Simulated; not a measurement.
# P₂H₄ (quintet): correlated methods under varied settings

What do other methods and options give for P₂H₄ (quintet) at this geometry, and how long do they take?

Method: the settings change from run to run; program: unnamed code, Gaussian basis.

27 further runs of the same task are left out: 4 for a known fault of the program, 6 that didn't finish, 17 set aside as unsound or not needed.

### 1 The geometry

The geometry is a PBE0/def2-TZVP stationary point (not a proven minimum) of the parent state, kept for this charge and spin.

6 atoms, charge 0, spin multiplicity 5.

Atoms are counted from 1 here; the program's logs count them from 0.

Bond lengths: P1–H3 1.432 Å, P1–H4 1.419 Å, P2–H5 1.423 Å, P2–H6 1.423 Å. Angles: H3–P1–H4 92.7°, H5–P2–H6 91.9°.

### 2 MP2 on ROHF/cc-pVDZ

Input file in.yaml:

```yaml
crystal:
  periodic: [false, false, false]
  atoms:
    - {symbol: P, position_ang: [0.000410, 0.075491, 1.482258]}
    - {symbol: P, position_ang: [-0.001097, -0.100946, -1.530751]}
    - {symbol: H, position_ang: [0.001413, 0.336220, 2.890757]}
    - {symbol: H, position_ang: [-0.002702, -1.330867, 1.673933]}
    - {symbol: H, position_ang: [1.033146, 0.875712, -1.536829]}
    - {symbol: H, position_ang: [-1.010723, 0.901145, -1.537658]}
basis:
  gaussian: {orbitals: cc-pVDZ}
magnetization: {spin_polarized: false, initial_magnetization: 4}
correlation: {method: mp2, electrons: valence}
scf: {lower_state_search: off}
output: {forces: true}
```

Command:

```bash
$ dft run in.yaml --threads 1 --pin off --events-out ev --progress --plain --max-ram 2393MiB
```

Log (excerpt; [...] marks lines left out):

```text
Functional definition: HF
  name "HF"
  cite "Fock, Z. Phys. 61, 126 (1930) doi:10.1007/BF01340294"
  parent pbe
[...]
562 factors; integrals over basis functions are off by at most 1.4e-3 eV
[...]
mean field -18599.34865042 eV, -683.5134558117 hartree, gradient 5.7e-6 eV, S^2 6.000000; 0 other end points of the search recorded, 0 dependent functions left out
10 core orbitals not correlated: weight in the atoms' cores, before any rotation towards them, 1.000 or more for the frozen orbitals, at most 0.000 for the correlated occupied ones
reference -18599.34865042 eV, -683.5134558117 hartree; 9, 5 occupied and 37, 41 virtual orbitals, 562 factors
second order -5.61271314 eV of doubles, -0.15266854 eV of singles
[...]
Total energy: -18605.11403210 eV, -683.7253296806 hartree
Atom 0 at     0.000410     0.075491     1.482258 Å, force    -0.000414     0.107110     0.381537 eV/Å
Atom 1 at    -0.001097    -0.100946    -1.530751 Å, force    -0.034380    -2.667417    -0.234023 eV/Å
Atom 2 at     0.001413     0.336220     2.890757 Å, force     0.000364     0.021185    -0.043786 eV/Å
Atom 3 at    -0.002702    -1.330867     1.673933 Å, force    -0.000175    -0.149157     0.011088 eV/Å
Atom 4 at     1.033146     0.875712    -1.536829 Å, force     1.655810     1.324238    -0.056477 eV/Å
Atom 5 at    -1.010723     0.901145    -1.537658 Å, force    -1.621205     1.364042    -0.058338 eV/Å
Dipole moment:    -0.001383    -0.168324     0.258466 e Å
Checks for a lower state left out: starts, cluster_reference, orbital_swaps, neighbouring_geometries, increment
```

It took 3 s on 1 thread of Intel Xeon at 2.50GHz, shared host.

### 3 CCSD/def2-SVP

Edit in.yaml of step 2 so:

```diff
@@ -10,6 +10,5 @@
 basis:
-  gaussian: {orbitals: cc-pVDZ}
+  gaussian: {orbitals: def2-SVP}
 magnetization: {spin_polarized: false, initial_magnetization: 4}
-correlation: {method: mp2, electrons: valence}
-scf: {lower_state_search: off}
-output: {forces: true}
+hamiltonian: {xc: {name: PBE}}
+correlation: {method: ccsd, electrons: outside_noble_gas}
```

The command is unchanged.

Log (excerpt; [...] marks lines left out):

```text
Functional definition: PBE
  name "PBE"
  cite "Perdew, Burke & Ernzerhof, Phys. Rev. Lett. 77, 3865 (1996) doi:10.1103/PhysRevLett.77.3865"
  parent pbe
[...]
532 factors; integrals over basis functions are off by at most 1.3e-3 eV
[...]
mean field -18618.78534988 eV, -684.2277413422 hartree, gradient 4.5e-6 eV, S^2 6.000000; 9 other end points of the search recorded, 0 dependent functions left out
[...]
10 core orbitals not correlated: weight in the atoms' cores, before any rotation towards them, 1.000 or more for the frozen orbitals, at most 0.000 for the correlated occupied ones
reference -18592.72071266 eV, -683.2698835916 hartree; 9, 5 occupied and 37, 41 virtual orbitals, 532 factors
second order -5.87117224 eV of doubles, -0.47304818 eV of singles
cycle   1  -7.14604002 eV  change   -8.0e-1 eV  update   6.8e-2
[...]
cycle  11  -7.47921836 eV  change   -6.1e-7 eV  update   1.5e-5
Total energy: -18600.19993102 eV, -683.5447397967 hartree
```

Wall time 14 s (1 thread of Intel Xeon at 2.50GHz, shared host).

From the report: correlation -7.4792 eV; T1 0.029; largest double amplitude 0.08. The orbitals are Kohn-Sham ones, so correlation energy and T1 don't compare with those on Hartree-Fock orbitals.

### 4 MP2 on UHF/cc-pVDZ

Edit in.yaml of step 3 so:

```diff
@@ -10,5 +10,6 @@
 basis:
-  gaussian: {orbitals: def2-SVP}
-magnetization: {spin_polarized: false, initial_magnetization: 4}
-hamiltonian: {xc: {name: PBE}}
-correlation: {method: ccsd, electrons: outside_noble_gas}
+  gaussian: {orbitals: cc-pVDZ}
+magnetization: {spin_polarized: true, initial_magnetization: 4}
+correlation: {method: mp2, electrons: outside_noble_gas}
+accuracy: high
+output: {forces: true}
```

The command is unchanged.

Log (excerpt; [...] marks lines left out):

```text
Functional definition: HF
  name "HF"
  cite "Fock, Z. Phys. 61, 126 (1930) doi:10.1007/BF01340294"
  parent pbe
[...]
1235 factors; integrals over basis functions are off by at most 3.9e-9 eV
[...]
mean field -18599.60626617 eV, -683.5229230158 hartree, gradient 8.4e-8 eV, S^2 6.028388; 3 other end points of the search recorded, 0 dependent functions left out
10 core orbitals not correlated: weight in the atoms' cores, before any rotation towards them, 1.000 or more for the frozen orbitals, at most 0.000 for the correlated occupied ones
reference -18599.60626617 eV, -683.5229230158 hartree; 9, 5 occupied and 37, 41 virtual orbitals, 1235 factors
second order -5.47845300 eV of doubles, -0.00000000 eV of singles
[...]
Total energy: -18605.08471917 eV, -683.7242524500 hartree
Atom 0 at     0.000410     0.075491     1.482258 Å, force    -0.000385     0.115506     0.393425 eV/Å
Atom 1 at    -0.001097    -0.100946    -1.530751 Å, force    -0.033584    -2.616620    -0.240981 eV/Å
Atom 2 at     0.001413     0.336220     2.890757 Å, force     0.000360     0.021525    -0.049083 eV/Å
Atom 3 at    -0.002702    -1.330867     1.673933 Å, force    -0.000187    -0.156480     0.009499 eV/Å
Atom 4 at     1.033146     0.875712    -1.536829 Å, force     1.627491     1.298400    -0.055510 eV/Å
Atom 5 at    -1.010723     0.901145    -1.537658 Å, force    -1.593695     1.337670    -0.057351 eV/Å
Dipole moment:    -0.001396    -0.170145     0.261311 e Å
```

Run time: 11 s. Hardware: 1 thread of Intel Xeon at 2.50GHz, shared host.

From the report: ⟨S²⟩ of the determinant 6.028 (pure quintet: 6.00).

### 5 CASSCF(8,7)/6-31G

Edit in.yaml of step 4 so:

```diff
@@ -10,6 +10,4 @@
 basis:
-  gaussian: {orbitals: cc-pVDZ}
-magnetization: {spin_polarized: true, initial_magnetization: 4}
-correlation: {method: mp2, electrons: outside_noble_gas}
-accuracy: high
-output: {forces: true}
+  gaussian: {orbitals: 6-31G}
+magnetization: {spin_polarized: false, initial_magnetization: 4}
+correlation: {active_space: {window: {electrons: 8, orbitals: 7}}}
```

Same command.

Log:

```text
Functional definition: HF
  name "HF"
  cite "Fock, Z. Phys. 61, 126 (1930) doi:10.1007/BF01340294"
  parent pbe
  exchange = exact_x
  correlation = 0
408 factors; integrals over basis functions are off by at most 2.5e-4 eV
mean field evaluation 1: about -18594.5705 eV, gradient 1.0e1 eV
mean field evaluation 2: about -18594.5802 eV, gradient 1.0e1 eV
mean field evaluation 4: about -18595.7643 eV, gradient 8.0e-1 eV
mean field evaluation 8: about -18595.7752 eV, gradient 1.9e-2 eV
mean field evaluation 16: about -18595.7745 eV, gradient 1.3e-1 eV
mean field -18595.77519182 eV, -683.3821336302 hartree, gradient 1.1e-6 eV, S^2 6.000000; 4 other end points of the search recorded, 0 dependent functions left out
reference -18595.77519182 eV, -683.3821336302 hartree; 19, 15 occupied and 15, 19 virtual orbitals, 408 factors
state -18596.31267376 eV, -683.4018857273 hartree
the orbitals are reached from a further start. From the first start the search ends at -18596.31166805 eV, -683.4018487681 hartree
Total energy: -18596.31267376 eV, -683.4018857273 hartree
```

Run time: 3.9 s. Hardware: 1 thread of Intel Xeon at 2.50GHz, shared host.

From the report: 147 determinants; active occupations 2.00, 1.97, 1.00, 1.00, 1.00, 1.00, 0.03.

### 6 All runs side by side

Where basis and cores are those of an earlier UCCSDT(Q)/cc-pVDZ run (-18606.6843 eV), and the state is the same kind, the miss against it is given.

| level | correlated | functions | energy (eV) | from UCCSDT(Q) (meV) | time |
| --- | --- | --- | --- | --- | --- |
| MP2 on ROHF/cc-pVDZ | valence | 56 | -18605.1140 | 1570.3 | 3 s |
| CCSD/def2-SVP (on PBE orbitals) | outside noble gas | 56 | -18600.1999 |  | 14 s |
| MP2 on UHF/cc-pVDZ | outside noble gas | 56 | -18605.0847 | 1599.6 | 11 s |
| CASSCF(8,7)/6-31G |  | 34 | -18596.3127 |  | 3.9 s |

### 7 What came out

| quantity | value |
| --- | --- |
| runs | 4 |
| quickest | MP2 on ROHF/cc-pVDZ, 3 s |
| slowest | CCSD/def2-SVP (on PBE orbitals), 14 s |

In words: Total energies in different bases, with other cores or another treatment of relativity can't be set against each other. CCSD/def2-SVP (on PBE orbitals) took 5 times as long as MP2 on ROHF/cc-pVDZ; the jobs differ in more than the method. Among the correlated runs with a miss given, it spans +1570 to +1600 meV.
